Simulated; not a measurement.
## PbO2, first-principles data

PbO2:
Space group P4₂/mnm (No. 136); a = b = 5.082 Å, c = 3.444 Å, α = β = γ = 90.00°

```
atom  site  symmetry       x       y       z
----  ----  --------  ------  ------  ------
Pb      2a      m.mm  0.0000  0.0000  0.0000
O       4f      m.2m  0.3080  0.3080  0.0000
```

Space group P4_2/mnm (No. 136), rutile; conventional cell a = b = 5.0815 Å, c = 3.4436 Å, α = β = γ = 90.00°.

Method: DFT-PBE with PAW potentials. Structure relaxed to zero pressure with the same functional. Other levels are named where they apply.

### Cell and energy

```
Quantity                                                      Result
-----------------------------------------------------  -------------
Volume per atom                                             14.82 Å³
Density                                                   8.93 g/cm³
Formation energy from the elements (no fitted shifts)  -0.77 eV/atom
```

### Electronic structure

```
Quantity                                                                     Value
------------------------------------  --------------------------------------------
Electronic character                                             metallic (no gap)
Density of states at the Fermi level  0.06 states/eV per atom (mean over ±0.08 eV)
```

Measured values beside these (the calculation is for a static lattice, so differences also hold thermal and zero-point effects unless the basis says static lattice):

| quantity | measured | PBE | basis and source |
|---|---|---|---|
| a (Å) | 4.958 | 5.082 | room temperature; as given in Zenji Hiroi, Progress in Solid State Chemistry (2015), arXiv:1503.02262 |
| c (Å) | 3.388 | 3.444 | room temperature; as given in Zenji Hiroi, Progress in Solid State Chemistry (2015), arXiv:1503.02262 |
| ΔH_f (eV/atom) | -0.95 | -0.77 | room temperature; 298 K; as given in arXiv:1811.08952 |

The cell was relaxed with PBE under the symmetry of its start. The references are the lowest solids computed at this level, not always the standard phases (solids in place of the gases). Spin–orbit coupling is left out wherever it is not named.

Potentials: the later of the program's two PAW sets.
